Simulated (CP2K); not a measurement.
# H2S (hydrogen sulfide) at B3LYP/6-31G(d) (spherical functions)

What is the energy change on altering one bond length of H2S (hydrogen sulfide) at B3LYP/6-31G* (spherical functions)? 

Program for the calculation: CP2K 2026.2.

5 further runs of the same task are left out: 4 that didn't finish, 1 set aside as unsound or not needed.

**The experiment to reproduce.**

NIST CCCBDB quotes, for the gas: dipole moment 0.97 D.

The results are compared with them further down.

### 1 The molecule

H2S: 3 atoms, total charge 0, spin state singlet. As SMILES, `S`. Geometry: relaxed at PBE0-D4/def2-TZVP.

Bond lengths: S1–H2 1.341 Å, S1–H3 1.341 Å. Angles: H2–S1–H3 92.3°.

### 2 A single-point energy at B3LYP/6-31G(d) (spherical functions)

File run.inp:

```
&GLOBAL
    PROJECT_NAME run
    RUN_TYPE ENERGY
    PRINT_LEVEL MEDIUM
&END GLOBAL

&FORCE_EVAL
    METHOD QUICKSTEP
    &DFT
        BASIS_SET_FILE_NAME ./6_31gs.basis
        POTENTIAL_FILE_NAME POTENTIAL
        CHARGE 0
        MULTIPLICITY 1
        &QS
            METHOD GAPW
            EPS_DEFAULT 1.0E-10
        &END QS
        &MGRID
            CUTOFF 280
            REL_CUTOFF 50
            NGRIDS 4
        &END MGRID
        ! isolated system
        &POISSON
            PERIODIC NONE
            POISSON_SOLVER MULTIPOLE
        &END POISSON
        &SCF
            SCF_GUESS ATOMIC
            EPS_SCF 1.0E-07
            MAX_SCF 150
            ADDED_MOS 3
            &DIAGONALIZATION
                ALGORITHM STANDARD
            &END DIAGONALIZATION
            &MIXING
                METHOD DIRECT_P_MIXING
                ALPHA 0.4
            &END MIXING
        &END SCF
        ! functional
        &XC
            &XC_FUNCTIONAL
                &HYB_GGA_XC_B3LYP
                &END HYB_GGA_XC_B3LYP
            &END XC_FUNCTIONAL
            ! exact exchange
            &HF
                FRACTION 0.2
                &SCREENING
                    EPS_SCHWARZ 1.0E-10
                    SCREEN_ON_INITIAL_P F
                &END SCREENING
                &INTERACTION_POTENTIAL
                    POTENTIAL_TYPE COULOMB
                &END INTERACTION_POTENTIAL
                &MEMORY
                    MAX_MEMORY 1050
                &END MEMORY
            &END HF
        &END XC
        ! extra output
        &PRINT
            &MOMENTS
                PERIODIC F
                REFERENCE COM
                MAX_MOMENT 1
            &END MOMENTS
            &MO ON
                ENERGIES T
                OCCUPATION_NUMBERS T
                NDIGITS 6
                &EACH
                    QS_SCF 0
                &END EACH
                ADD_LAST NUMERIC
            &END MO
            &LOWDIN ON
            &END LOWDIN
            &HIRSHFELD OFF
            &END HIRSHFELD
            &MO_MOLDEN ON
                NDIGITS 8
            &END MO_MOLDEN
        &END PRINT
    &END DFT
    &SUBSYS
        ! vacuum box
        &CELL
            ABC [angstrom] 8.1 8.7 7.7
            PERIODIC NONE
        &END CELL
        &COORD
            S      0.495500    -0.280600     0.243900
            H      0.097900     0.997700     0.162400
            H     -0.593400    -0.717100    -0.406300
        &END COORD
        &TOPOLOGY
            &CENTER_COORDINATES
            &END CENTER_COORDINATES
        &END TOPOLOGY
        &KIND S
            BASIS_SET 6-31Gs
            POTENTIAL ALL
            LEBEDEV_GRID 194
            RADIAL_GRID 100
        &END KIND
        &KIND H
            BASIS_SET 6-31Gs
            POTENTIAL ALL
            LEBEDEV_GRID 194
            RADIAL_GRID 100
        &END KIND
    &END SUBSYS
&END FORCE_EVAL
```

Started as:

```sh
$ OMP_NUM_THREADS=1 cp2k.psmp -i run.inp -o run.out
```

The program printed:

```text
CP2K| version string:                                       CP2K version 2026.2
[...]
 GLOBAL| Method name                                                        CP2K
[...]
 GLOBAL| Run type                                                         ENERGY
[...]
 DFT| Spin restricted Kohn-Sham (RKS) calculation                            RKS
 DFT| Multiplicity                                                             1
[...]
 DFT| Charge                                                                   0
[...]
 FUNCTIONAL| HYB_GGA_XC_B3LYP:
[...]
 QS| Method:                                                                GAPW
[...]
 QS| Density cutoff [a.u.]:                                                140.0
[...]
 QS| Relative density cutoff [a.u.]:                                        25.0
[...]
                             - Atoms:                                          3
[...]
                             - Spherical basis functions:                     22
[...]
 Number of electrons:                                                         18
[...]
     1 P_Mix/Diag. 0.40E+00    1.3     0.38680622      -399.4227641702 -3.99E+02
[...]
    12 DIIS/Diag.  0.50E-07    0.7     0.00000002      -399.3825778072 -6.82E-13
  *** SCF run converged in    12 steps ***
[...]
  Overlap energy of the core charge distribution:               0.00000064154577
  Self energy of the core charge distribution:               -174.76444004657884
  Core Hamiltonian energy:                                   -227.33459875509865
  Hartree energy:                                              37.53098435861524
  Exchange-correlation energy:                                 -2.84004613650560
  Hartree-Fock Exchange energy:                                -5.14264198634441
[...]
                     Mulliken Population Analysis
 #  Atom  Element  Kind  Atomic population                           Net charge
       1     S        1         16.238317                             -0.238317
       2     H        2          0.881589                              0.118411
       3     H        2          0.880094                              0.119906
 # Total charge                             18.000000                 -0.000000
[...]
  Dipole moment [Debye]
    X= -0.1155659E+01 Y=  0.6500547E+00 Z= -0.5714210E+00  Total=      1.4438284
 ENERGY| Total FORCE_EVAL ( QS ) energy [hartree]           -399.382577807150255
[...]
```

It took 9.9 s on 1 thread of Arm Neoverse V1, shared host; peak memory 0.35 GiB.

### 3 The distorted shape

File molecule.inp:

```
&GLOBAL
   PROJECT molecule
   RUN_TYPE ENERGY
   PRINT_LEVEL MEDIUM
&END

&FORCE_EVAL
   METHOD QUICKSTEP
   &DFT
      BASIS_SET_FILE_NAME ./6_31gs.basis
      POTENTIAL_FILE_NAME POTENTIAL
      ! Quickstep
      &QS
         METHOD GAPW
         EPS_DEFAULT 1.0E-10
      &END
      ! real-space grids
      &MGRID
         CUTOFF 280
         REL_CUTOFF 50
         NGRIDS 4
      &END
      ! cluster boundary conditions
      &POISSON
         PERIODIC NONE
         POISSON_SOLVER MULTIPOLE
      &END
      ! SCF settings
      &SCF
         SCF_GUESS ATOMIC
         EPS_SCF 1.0E-07
         MAX_SCF 100
         ADDED_MOS 3
         &DIAGONALIZATION
            ALGORITHM STANDARD
         &END
         &MIXING
            METHOD DIRECT_P_MIXING
            ALPHA 0.4
         &END
      &END
      ! exchange and correlation
      &XC
         &XC_FUNCTIONAL
            &HYB_GGA_XC_B3LYP
            &END
         &END
         ! exact exchange
         &HF
            FRACTION 0.2
            &SCREENING
               EPS_SCHWARZ 1.0E-10
            &END
            &MEMORY
               MAX_MEMORY 1050
            &END
         &END
      &END
      ! extra output
      &PRINT
         &MOMENTS
            PERIODIC F
            REFERENCE COM
            MAX_MOMENT 1
         &END
         &MO ON
            ENERGIES T
            OCCUPATION_NUMBERS T
            NDIGITS 6
            &EACH
               QS_SCF 0
            &END
            ADD_LAST NUMERIC
         &END
         &LOWDIN ON
         &END
         &HIRSHFELD OFF
         &END
      &END
   &END
   &SUBSYS
      ! box in angstrom
      &CELL
         ABC 8.4 8.8 7.8
         PERIODIC NONE
      &END
      &COORD
         S      0.822132    -0.149665     0.438938
         H      0.424532     1.128635     0.357438
         H     -0.593400    -0.717100    -0.406300
      &END
      &TOPOLOGY
         &CENTER_COORDINATES
         &END
      &END
      &KIND S
         BASIS_SET 6-31Gs
         POTENTIAL ALL
         LEBEDEV_GRID 194
         RADIAL_GRID 100
      &END
      &KIND H
         BASIS_SET 6-31Gs
         POTENTIAL ALL
         LEBEDEV_GRID 194
         RADIAL_GRID 100
      &END
   &END
&END
```

Started as:

```sh
$ OMP_NUM_THREADS=1 cp2k.psmp -i molecule.inp -o molecule.out
```

The program printed:

```text
CP2K| version string:                                       CP2K version 2026.2
[...]
 GLOBAL| Method name                                                        CP2K
[...]
 GLOBAL| Run type                                                         ENERGY
[...]
 DFT| Spin restricted Kohn-Sham (RKS) calculation                            RKS
 DFT| Multiplicity                                                             1
[...]
 DFT| Charge                                                                   0
[...]
 FUNCTIONAL| HYB_GGA_XC_B3LYP:
[...]
 QS| Method:                                                                GAPW
[...]
 QS| Density cutoff [a.u.]:                                                140.0
[...]
 QS| Relative density cutoff [a.u.]:                                        25.0
[...]
                             - Atoms:                                          3
[...]
                             - Spherical basis functions:                     22
[...]
 Number of electrons:                                                         18
[...]
     1 P_Mix/Diag. 0.40E+00    1.3     0.37220967      -399.2726289903 -3.99E+02
[...]
    13 DIIS/Diag.  0.33E-07    0.8     0.00000001      -399.3430494225  2.27E-13
  *** SCF run converged in    13 steps ***
[...]
  Overlap energy of the core charge distribution:               0.00000032108512
  Self energy of the core charge distribution:               -174.76444004657884
  Core Hamiltonian energy:                                   -227.52262822020248
  Hartree energy:                                              37.68680579895813
  Exchange-correlation energy:                                 -2.77021553097718
  Hartree-Fock Exchange energy:                                -5.12055662232661
[...]
                     Mulliken Population Analysis
 #  Atom  Element  Kind  Atomic population                           Net charge
       1     S        1         16.221088                             -0.221088
       2     H        2          0.880026                              0.119974
       3     H        2          0.898886                              0.101114
 # Total charge                             18.000000                  0.000000
[...]
  Dipole moment [Debye]
    X= -0.9737410E+00 Y=  0.7460289E+00 Z= -0.4594182E+00  Total=      1.3098839
 ENERGY| Total FORCE_EVAL ( QS ) energy [hartree]           -399.343049422486558
[...]
```

Wall time 11 s (1 thread of Arm Neoverse V1, shared host); peak memory 0.39 GiB.

### 4 Results

At B3LYP/6-31G* (spherical functions):

```
                                                         quantity          value
                                        first shape: total energy  -399.38258 Eh
                                       first shape: dipole moment         1.44 D
                                         first shape: HOMO energy       -7.09 eV
                                         first shape: LUMO energy        0.60 eV
                                       first shape: HOMO–LUMO gap        7.69 eV
                                    distorted shape: total energy  -399.34305 Eh
                                   distorted shape: dipole moment         1.31 D
                                     distorted shape: HOMO energy       -7.10 eV
                                     distorted shape: LUMO energy       -1.83 eV
                                   distorted shape: HOMO–LUMO gap        5.27 eV
energy change with the S1–H3 bond stretched from 1.341 to 1.744 Å       1.076 eV
```

With the S1–H3 bond stretched from 1.341 to 1.744 Å the energy rises by 1.08 eV (25 kcal/mol). The first shape isn't relaxed at this level, so the change isn't measured from a minimum. Experiment gives 0.97 D for the dipole moment (NIST CCCBDB), so the computed value is 0.47 D (49 %) too high.
